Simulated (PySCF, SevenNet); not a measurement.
**Rock-salt KCl, bulk modulus B0**

Reference value: 19.7 GPa (measured, 4 K, no zero-point or thermal correction; as tabulated in Doll and Stoll (1997), arXiv:cond-mat/9707218).

**Question.** Which of these levels comes closest to the reference?
(A) Hartree–Fock (PySCF)
(B) SevenNet-l3i5 (SevenNet)
(C) MP2 (PySCF)
(D) PBE (PySCF)

**Answer.** C, MP2 (PySCF)

```json
[
 {"level (code)": "SevenNet-l3i5 (SevenNet)", "value (GPa)": "14.5", "cell (Å³/atom)": "32.59", "difference (%)": "-26"},
 {"level (code)": "PBE (PySCF)", "value (GPa)": "16.2 ± 0.5", "cell (Å³/atom)": "32.45", "difference (%)": "-17.8"},
 {"level (code)": "Hartree–Fock (PySCF)", "value (GPa)": "15.3 ± 0.5", "cell (Å³/atom)": "34.50", "difference (%)": "-22"},
 {"level (code)": "MP2 (PySCF)", "value (GPa)": "21.4 ± 0.7", "cell (Å³/atom)": "29.38", "difference (%)": "+8.6"}
]
```

MP2 (+8.6 %) comes nearest, from above, followed by PBE (-17.8 %), from below. SevenNet-l3i5 (-26 %) and Hartree–Fock (-22 %) miss by most, and are too close to each other to rank. Of these only MP2 lands within 15 %.

The measured value isn't corrected to a static lattice, so vibrations enter the comparison.  A ± on a computed value is a rough bar: the spread of its extrapolation, a floor set from checks against published values, or a statistical error. Each level is taken at its own relaxed cell.

Machine-learned potentials (SevenNet-l3i5) are trained on DFT data, which may include these solids.

Differences are worked out from the printed values.
